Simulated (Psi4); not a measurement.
# SO2F2 (sulfuryl fluoride) at M06-L/6-311+G(d,p)

What is the vertical electron affinity of SO2F2 (sulfuryl fluoride) at M06-L/6-311+G**? 

The results are computed with Psi4 1.11.

1 further run of the same task is left out (set aside as unsound or not needed).

**Experimental background.**

NIST CCCBDB quotes, for the gas: dipole moment 1.12 D.

How close the calculation comes is told below.

**1. The molecule**

SO2F2 has 5 atoms, charge 0, and is taken as a singlet. As SMILES, `O=S(=O)(F)F`. The shape is that of a PBE0-D4/def2-TZVP optimisation.

Bond lengths: O1–S2 1.404 Å, S2–O3 1.404 Å, S2–F4 1.539 Å, S2–F5 1.539 Å. Angles: O1–S2–O3 124.9°, O1–S2–F4 108.1°, O1–S2–F5 108.1°, O3–S2–F4 108.1°, O3–S2–F5 108.1°, F4–S2–F5 95.6°.

**2. Energy and forces at M06-L/6-311+G(d,p)**

The input, job.inp:

```
memory 1600 MB

molecule {
  0 1
  O     -0.388200    -0.151100     1.421700
  S      0.070900    -0.096900     0.095900
  O      1.129600    -0.862200    -0.418700
  F     -1.140900    -0.267600    -0.837400
  F      0.328600     1.377800    -0.261400
  symmetry c1
}

set basis 6-311+G**
set puream true
set e_convergence 1e-09
set d_convergence 1e-08
set scf_type pk
set dft_radial_points 99
set dft_spherical_points 590

energy_value, wavefunction = gradient("m06-l", return_wfn=True)
print_variables()
```

Launch:

```
psi4 -i job.inp -o job.out -n 1
```

job.out:

```text
[...]
  Running in c1 symmetry.
[...]
  Nuclear repulsion =  291.836081150759412
[...]
  Multiplicity = 1
[...]
  Nalpha       = 25
  Nbeta        = 25
[...]
    Number of basis functions: 118
[...]
   @RKS iter   1:  -747.98963024018326    7.78993e-01   8.55666e-03 DIIS/ADIIS
[...]
   @RKS iter  13:  -748.31811591695316   -1.13687e-13   7.36157e-10 DIIS
[...]
    Orbital Energies [Eh]
    ---------------------
    Doubly Occupied:
       1A    -88.862872     2A    -24.603095     3A    -24.603077
       4A    -19.041935     5A    -19.041920     6A     -8.193625
       7A     -6.105042     8A     -6.103806     9A     -6.099694
      10A     -1.352653    11A     -1.285188    12A     -1.150739
      13A     -1.086619    14A     -0.710484    15A     -0.625582
      16A     -0.558742    17A     -0.543399    18A     -0.495087
      19A     -0.484745    20A     -0.464187    21A     -0.450150
      22A     -0.411032    23A     -0.398117    24A     -0.359774
      25A     -0.343352
[...]
  @RKS Final Energy:  -748.31811591695316
   => Energetics <=
    Nuclear Repulsion Energy =            291.8360811507594121
    One-Electron Energy =               -1612.7656503857660937
    Two-Electron Energy =                 636.6105819001884356
    DFT Exchange-Correlation Energy =     -63.9991285821348512
    Empirical Dispersion Energy =           0.0000000000000000
    VV10 Nonlocal Energy =                  0.0000000000000000
    Total Energy =                       -748.3181159169531611
[...]
 Multipole Moments:
 ------------------------------------------------------------------------------------
     Multipole            Electronic (a.u.)      Nuclear  (a.u.)        Total (a.u.)
 ------------------------------------------------------------------------------------
 L = 1.  Multiply by 2.5417464519 to convert [e a0] to [Debye]
 Dipole X            :         -0.9058336            0.7479968           -0.1578367
 Dipole Y            :          1.2379610           -1.0223140            0.2156470
 Dipole Z            :         -1.2255269            1.0118444           -0.2136825
 Magnitude           :                                                    0.3421641
[...]
  -Total Gradient:
     Atom            X                  Y                   Z
    ------   -----------------  -----------------  -----------------
       1        0.009573550822    -0.000167298218    -0.023962063214
       2       -0.010368896513     0.014168870832    -0.014116369302
       3       -0.019243108053     0.013349026478     0.010969845094
       4        0.024635190765     0.002897510731     0.019203328995
       5       -0.004769460520    -0.030009838512     0.007659269275
[...]
```

Wall time 26 s (1 thread of Intel Xeon 6975P-C (Granite Rapids), shared host); peak memory 0.71 GiB.

**3. The doublet anion**

The input, input.dat:

```
memory 1600 mb

molecule system {
  -1 2
  O     -0.388200    -0.151100     1.421700
  S      0.070900    -0.096900     0.095900
  O      1.129600    -0.862200    -0.418700
  F     -1.140900    -0.267600    -0.837400
  F      0.328600     1.377800    -0.261400
  symmetry c1
  no_reorient
  no_com
}

set globals {
  reference uks
  puream true
  e_convergence 1e-09
  d_convergence 1e-08
  scf_type pk
  dft_radial_points 99
  dft_spherical_points 590
  maxiter 100
}

result, w = gradient("m06-l/6-311+G**", return_wfn=True)
oeprop(w, "WIBERG_LOWDIN_INDICES", "DIPOLE", "MULLIKEN_CHARGES")
```

Launch:

```
psi4 -i input.dat -o output.dat -n 1
```

output.dat:

```text
[...]
  Running in c1 symmetry.
[...]
  Nuclear repulsion =  291.836081150759412
[...]
  Multiplicity = 2
[...]
  Nalpha       = 26
  Nbeta        = 25
[...]
    Number of basis functions: 118
[...]
   @UKS iter   1:  -747.81995560402856    9.48668e-01   9.43513e-03 ADIIS/DIIS
[...]
   @UKS iter  37:  -748.25632536372223    2.27374e-13   7.57052e-09 DIIS
[...]
   @S^2 Observed:                7.509798708E-01
[...]
  @UKS Final Energy:  -748.25632536372223
   => Energetics <=
    Nuclear Repulsion Energy =            291.8360811507594121
    One-Electron Energy =               -1622.6683190567882775
    Two-Electron Energy =                 646.7277940935523475
    DFT Exchange-Correlation Energy =     -64.1518815512456086
    Empirical Dispersion Energy =           0.0000000000000000
    VV10 Nonlocal Energy =                  0.0000000000000000
    Total Energy =                       -748.2563253637222260
[...]
  -Total Gradient:
     Atom            X                  Y                   Z
    ------   -----------------  -----------------  -----------------
       1        0.018290621722     0.004102437565    -0.058351500145
       2       -0.014191123762     0.019373533881    -0.019288569980
       3       -0.046536152162     0.034489504009     0.020233658313
       4        0.053845545098     0.007767021152     0.041408014431
       5       -0.011585760778    -0.065490226076     0.015750386983
[...]
 Multipole Moments:
 ------------------------------------------------------------------------------------
     Multipole            Electronic (a.u.)      Nuclear  (a.u.)        Total (a.u.)
 ------------------------------------------------------------------------------------
 L = 1.  Multiply by 2.5417464519 to convert [e a0] to [Debye]
 Dipole X            :          0.9623430           -0.4631719            0.4991711
 Dipole Y            :         -1.3153977            0.6330583           -0.6823395
 Dipole Z            :          1.2982908           -0.6251214            0.6731694
 Magnitude           :                                                    1.0807017
[...]
  Mulliken Charges: (a.u.)
   Center  Symbol    Alpha    Beta     Spin     Total
       1     O     3.55848  4.11312 -0.55465  0.32840
       2     S    10.20777  7.69427  2.51349 -1.90204
       3     O     3.55789  4.11309 -0.55520  0.32901
       4     F     4.33795  4.53975 -0.20180  0.12230
       5     F     4.33791  4.53976 -0.20185  0.12233
   Total alpha = 26.00000, Total beta = 25.00000, Total charge = -1.00000
  Wiberg Bond Indices using Orthogonal Lowdin Orbitals:
  Total Bond Index:
[...]
```

Wall time 80 s (1 thread of Intel Xeon 6975P-C (Granite Rapids), shared host); peak memory 0.71 GiB.

**4. Outcome**

Level: M06-L/6-311+G**.

```
                                         quantity          value
                      singlet SO2F2: total energy  -748.31812 Eh
                     singlet SO2F2: dipole moment         0.87 D
                       singlet SO2F2: HOMO energy       -9.34 eV
                       singlet SO2F2: LUMO energy       -1.21 eV
                     singlet SO2F2: HOMO–LUMO gap        8.13 eV
          singlet SO2F2: largest force on an atom     1.613 eV/Å
                      doublet anion: total energy  -748.25633 Eh
doublet anion: HOMO energy (highest over α and β)        3.23 eV
 doublet anion: LUMO energy (lowest over α and β)        4.21 eV
                              doublet anion: ⟨S²⟩          0.751
          doublet anion: largest force on an atom     3.516 eV/Å
vertical electron affinity (to the doublet anion)      -1.681 eV
```

What this shows: The anion lies 1.68 eV (162 kJ/mol) above the neutral: the electron isn't bound at this level, and such a value depends on the basis. The largest force (singlet SO2F2) is 1.61 eV/Å: the shape isn't a stationary point for this species at this level. At M06-L/6-311+G**: The measured dipole moment is 1.12 D (NIST CCCBDB); the computed value is 0.25 D (22 %) too low. The HOMO (doublet anion) lies at positive energy, 3.23 eV, as semi-local functionals often give for anions; only total energies tell whether the electron is bound.
